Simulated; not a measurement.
TiClO:
Space group Pmmn, origin choice 1 (No. 59); a = 3.1840 Å, b = 3.9391 Å, c = 7.2576 Å, α = β = γ = 90.00°

| atom | site | symmetry | x | y | z |
|---|---|---|---|---|---|
| O | 2a | mm2 | 0.0000 | 0.0000 | 0.9168 |
| Cl | 2a | mm2 | 0.0000 | 0.0000 | 0.3348 |
| Ti | 2b | mm2 | 0.5000 | 0.0000 | 0.0919 |

Relaxed with LDA.

Problem. Which orbitals make up the states near the Fermi level in DFT-LDA with PAW potentials?

Solution. Within 0.5 eV of the Fermi level: Ti 3d 83 %, O 2p 9 %, Cl 3p 6 %. Projections are on Löwdin-orthogonalised atomic valence shells; empty p or d shells of many metals are not among them.

Problem. Tabulate the density of states.

Solution. States/eV per cell of 6 atoms, in 0.25 eV bins, energy from the Fermi level.

| E (eV) | total | Ti 3d | Cl 3p | O 2p |
|---|---|---|---|---|
| -7.85 | 3.00 | 0.61 | 0.10 | 1.94 |
| -7.60 | 2.08 | 0.40 | 0.09 | 1.36 |
| -7.35 | 1.79 | 0.32 | 0.11 | 1.16 |
| -7.10 | 2.18 | 0.38 | 0.22 | 1.37 |
| -6.85 | 8.01 | 1.59 | 0.90 | 5.10 |
| -6.60 | 5.69 | 1.11 | 0.62 | 3.68 |
| -6.35 | 7.00 | 1.46 | 0.70 | 4.59 |
| -6.10 | 7.48 | 1.34 | 1.54 | 4.34 |
| -5.85 | 6.00 | 0.96 | 1.32 | 3.47 |
| -5.60 | 3.10 | 0.45 | 0.98 | 1.58 |
| -5.35 | 3.21 | 0.42 | 1.55 | 1.14 |
| -5.10 | 3.76 | 0.42 | 1.87 | 1.35 |
| -4.85 | 4.63 | 0.41 | 2.60 | 1.47 |
| -4.60 | 4.17 | 0.39 | 2.91 | 0.72 |
| -4.35 | 4.59 | 0.44 | 3.40 | 0.55 |
| -4.10 | 4.08 | 0.31 | 3.00 | 0.59 |
| -3.85 | 4.07 | 0.37 | 3.09 | 0.48 |
| -3.60 | 5.36 | 0.45 | 4.21 | 0.58 |
| -3.35 | 8.56 | 0.52 | 7.03 | 0.87 |
| -3.10 | 5.88 | 0.37 | 4.79 | 0.64 |
| -2.85 | 0.73 | 0.04 | 0.58 | 0.10 |
| -2.60 | 0.01 | 0.00 | 0.01 | 0.00 |
| -2.35 | 0.00 | 0.00 | 0.00 | 0.00 |
| -2.10 | 0.00 | 0.00 | 0.00 | 0.00 |
| -1.85 | 0.00 | 0.00 | 0.00 | 0.00 |
| -1.60 | 0.00 | 0.00 | 0.00 | 0.00 |
| -1.35 | 0.00 | 0.00 | 0.00 | 0.00 |
| -1.10 | 0.00 | 0.00 | 0.00 | 0.00 |
| -0.85 | 0.77 | 0.60 | 0.11 | 0.06 |
| -0.60 | 2.39 | 1.96 | 0.27 | 0.14 |
| -0.35 | 2.28 | 1.88 | 0.12 | 0.23 |
| -0.10 | 2.85 | 2.36 | 0.16 | 0.27 |
| 0.15 | 2.45 | 2.06 | 0.14 | 0.20 |
| 0.40 | 3.15 | 2.61 | 0.20 | 0.28 |
| 0.65 | 4.00 | 3.32 | 0.26 | 0.34 |
| 0.90 | 4.51 | 3.85 | 0.26 | 0.32 |
| 1.15 | 6.81 | 6.03 | 0.36 | 0.34 |
| 1.40 | 4.57 | 4.00 | 0.18 | 0.32 |
| 1.65 | 8.55 | 7.58 | 0.24 | 0.58 |
| 1.90 | 5.65 | 4.86 | 0.21 | 0.48 |
| 2.15 | 0.92 | 0.75 | 0.05 | 0.08 |
| 2.40 | 1.68 | 1.28 | 0.12 | 0.17 |
| 2.65 | 6.31 | 4.51 | 0.53 | 0.79 |
| 2.90 | 8.54 | 6.00 | 0.84 | 0.95 |
| 3.15 | 3.81 | 2.71 | 0.32 | 0.38 |
| 3.40 | 1.65 | 1.17 | 0.09 | 0.20 |
| 3.65 | 1.66 | 1.13 | 0.09 | 0.24 |
| 3.90 | 2.21 | 1.41 | 0.14 | 0.35 |
| 4.15 | 2.47 | 1.55 | 0.16 | 0.43 |
| 4.40 | 2.59 | 1.59 | 0.16 | 0.52 |
| 4.65 | 0.29 | 0.12 | 0.02 | 0.04 |

The workflow started from an entry of the Crystallography Open Database (COD). Its standing as an ambient phase is unchecked. The LDA relaxation kept the symmetry of its start; of distortions, only those at the zone centre were tested. The run is not spin-polarised. A crystal of weakly bound layers computed without a dispersion correction: the cell and the soft elastic constants depend strongly on that. The measured gap is 2.00 eV (optical gap; temperature not stated; as given in L. Pisani, R. Valentí, B. Montanari et al., Physical Review B (2007), arXiv:0710.1230), which this level misses.

Potentials: the later of the program's two PAW sets.
